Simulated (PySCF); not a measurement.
# PF3 (phosphorus trifluoride): TPSS/6-311+G(d,p)

Aim: the energy change on altering one bond length of PF3 (phosphorus trifluoride) at TPSS/6-311+G**, from 2 runs. The job is set up through a Python script.

The results are computed with PySCF 2.14.0.

3 further runs of the same task are left out: 3 set aside as unsound or not needed. Runs told in other sessions of the task aren't counted.

**Experimental background.**

From NIST CCCBDB, for the gas: dipole moment 1.03 D.

How close the calculation comes is told below.

## Step 1: The structure to begin with

PF3 has 4 atoms, charge 0, and is taken as a singlet. As SMILES, `FP(F)F`. The coordinates come from a PBE0-D4/def2-TZVP relaxation.

Bond lengths: F1–P2 1.572 Å, P2–F3 1.572 Å, P2–F4 1.572 Å. Angles: F1–P2–F3 97.6°, F1–P2–F4 97.6°, F3–P2–F4 97.6°.

## Step 2: A single-point energy at TPSS/6-311+G(d,p)

calc.py

```python
from pyscf import gto, dft

system = gto.M(
    atom='F 0.834400 -0.663200 0.874500; P -0.297500 0.314600 0.392300; F -1.061900 -0.696500 -0.536900; F 0.525000 1.045200 -0.730000',
    basis='6-311+g**',
    max_memory=1860,
    verbose=4,
)

mf = dft.RKS(system, xc='tpss')
mf.conv_tol = 1e-10
mf.grids.level = 5
mf.kernel()
if not mf.converged:
    mf = mf.newton().run(mf.mo_coeff, mf.mo_occ)

e_final = mf.e_tot
print('E = %.10f Eh' % e_final)
```

Command:

```sh
OMP_NUM_THREADS=1 python calc.py
```

The log of the run:

```text
PySCF version 2.14.0

[INPUT] num. atoms = 4
[INPUT] num. electrons = 42
[INPUT] charge = 0
[INPUT] spin (= nelec alpha-beta = 2S) = 0
[INPUT] symmetry False subgroup None
[INPUT] Mole.unit = angstrom
[INPUT] Symbol           X                Y                Z      unit          X                Y                Z       unit  Magmom
[INPUT]  1 F      0.834400000000  -0.663200000000   0.874500000000 AA    1.576787478337  -1.253266365812   1.652565495932 Bohr   0.0
[INPUT]  2 P     -0.297500000000   0.314600000000   0.392300000000 AA   -0.562193522058   0.594507838788   0.741339558667 Bohr   0.0
[INPUT]  3 F     -1.061900000000  -0.696500000000  -0.536900000000 AA   -2.006700171676  -1.316194245760  -1.014593956279 Bohr   0.0
[INPUT]  4 F      0.525000000000   1.045200000000  -0.730000000000 AA    0.992106215397   1.975141745395  -1.379500070932 Bohr   0.0

[... 61 lines left out ...]
converged SCF energy = -641.105767428998
E = -641.1057674290 Eh
```

It took 25 s on 1 thread of Arm Neoverse V2, shared host; peak memory 0.53 GiB.

## Step 3: The distorted shape

job.py

```python
from pyscf import gto, dft

mol = gto.M(
    atom=[
    ('F', (0.423128, -1.028519, 1.435680)),
    ('P', (-0.708772, -0.050719, 0.953480)),
    ('F', (-1.473172, -1.061819, 0.024280)),
    ('F', (0.525000, 1.045200, -0.730000)),
],
    verbose=4,
    basis='6-311+g**',
    max_memory=1860,
)

mf = dft.RKS(mol, xc='tpss')
mf.grids.level = 5
mf.conv_tol = 1e-10
mf.kernel()
if not mf.converged:
    mf = mf.newton().run(mf.mo_coeff, mf.mo_occ)

energy = mf.e_tot
print('E(%s) = %.9f' % ('TPSS', energy))
```

Command:

```sh
OMP_NUM_THREADS=1 python job.py
```

The log of the run:

```text
PySCF version 2.14.0

[INPUT] num. atoms = 4
[INPUT] num. electrons = 42
[INPUT] charge = 0
[INPUT] spin (= nelec alpha-beta = 2S) = 0
[INPUT] symmetry False subgroup None
[INPUT] Mole.unit = angstrom
[INPUT] Symbol           X                Y                Z      unit          X                Y                Z       unit  Magmom
[INPUT]  1 F      0.423128000000  -1.028519000000   1.435680000000 AA    0.799596035635  -1.943619223912   2.713042002516 Bohr   0.0
[INPUT]  2 P     -0.708772000000  -0.050719000000   0.953480000000 AA   -1.339384964760  -0.095845019312   1.801816065250 Bohr   0.0
[INPUT]  3 F     -1.473172000000  -1.061819000000   0.024280000000 AA   -2.783891614378  -2.006547103860   0.045882550304 Bohr   0.0
[INPUT]  4 F      0.525000000000   1.045200000000  -0.730000000000 AA    0.992106215397   1.975141745395  -1.379500070932 Bohr   0.0

[... 69 lines left out ...]
converged SCF energy = -641.024014814489
E(TPSS) = -641.024014814
```

Wall time 33 s (1 thread of Arm Neoverse V2, shared host); peak memory 0.53 GiB.

## Step 4: What came out

Level: TPSS/6-311+G**.

```
                                                         quantity          value
                                        first shape: total energy  -641.10577 Eh
                                       first shape: dipole moment         1.18 D
                                         first shape: HOMO energy       -8.17 eV
                                         first shape: LUMO energy       -1.35 eV
                                       first shape: HOMO–LUMO gap        6.83 eV
                                    distorted shape: total energy  -641.02401 Eh
                                   distorted shape: dipole moment         4.65 D
                                     distorted shape: HOMO energy       -7.65 eV
                                     distorted shape: LUMO energy       -4.84 eV
                                   distorted shape: HOMO–LUMO gap        2.81 eV
energy change with the P2–F4 bond stretched from 1.572 to 2.357 Å       2.225 eV
```

**Reading.** With the P2–F4 bond stretched from 1.572 to 2.357 Å the energy rises by 2.22 eV (215 kJ/mol). The first shape isn't relaxed at this level, so the change isn't measured from a minimum. A restricted reference can't describe the breaking bond well at this length. Mulliken charges (first shape) run from -0.17 on F3 to +0.52 on P2; in a basis this large or diffuse they mean little. The measured dipole moment is 1.03 D (NIST CCCBDB); the computed value is 0.15 D (14 %) too high.
